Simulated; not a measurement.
SnO:
```
SnO
1.0
    3.76571     0.00000     0.00000
    0.00000     3.76571     0.00000
    0.00000     0.00000     4.65630
Sn O
2 2
Cartesian
  0.00000   1.88285   3.47162
  1.88285   0.00000   1.18469
  1.88285   1.88285   2.32815
  0.00000   0.00000   2.32815
```

Relaxed with LDA. Special points in fractions of this cell's reciprocal vectors: Γ (0.000, 0.000, 0.000); X (0.000, 0.500, 0.000); M (0.500, 0.500, 0.000); Z (0.000, 0.000, 0.500); R (0.000, 0.500, 0.500); A (0.500, 0.500, 0.500).

Problem. List the band energies nearest the Fermi level at these points for DFT-LDA with PAW potentials.

Solution. In eV from the Fermi level; about four levels below and three above (degenerate sets whole), none deeper than 8.9 eV; points with the same levels are listed once.

```
k                    below                above
-  -----------------------  -------------------
Γ  -3.65 -3.34 -3.34 -0.02       2.30 4.51 4.51
X  -5.09 -5.09 -2.94 -2.94  3.35 3.35 5.86 5.86
M  -1.98 -1.98 -0.20 -0.20  4.45 4.45 7.64 7.64
Z  -3.35 -3.35 -2.83 -2.31       1.56 2.64 2.64
R  -5.04 -5.04 -1.84 -1.84  2.75 2.75 5.26 5.26
A  -2.96 -2.96 -2.64 -2.64  2.24 2.24 4.34 4.34
```

Space group P4/nmm. Symmetry was held in the LDA relaxation; of distortions, only those at the zone centre were tested. A crystal of weakly bound layers computed without a dispersion correction: the cell and the soft elastic constants depend strongly on that. The measured gap is 0.70 eV (temperature not stated; as given in David Waroquiers, Aurélien Lherbier, Anna Miglio et al., Physical Review B (2013), arXiv:1302.6756), which this level misses. Spin–orbit coupling is left out wherever it is not named.

Potentials: the earlier of the program's two PAW sets. The files were generated under PBE; for other functionals the program regenerates the frozen cores, and for LDA and PBEsol the local potential too.
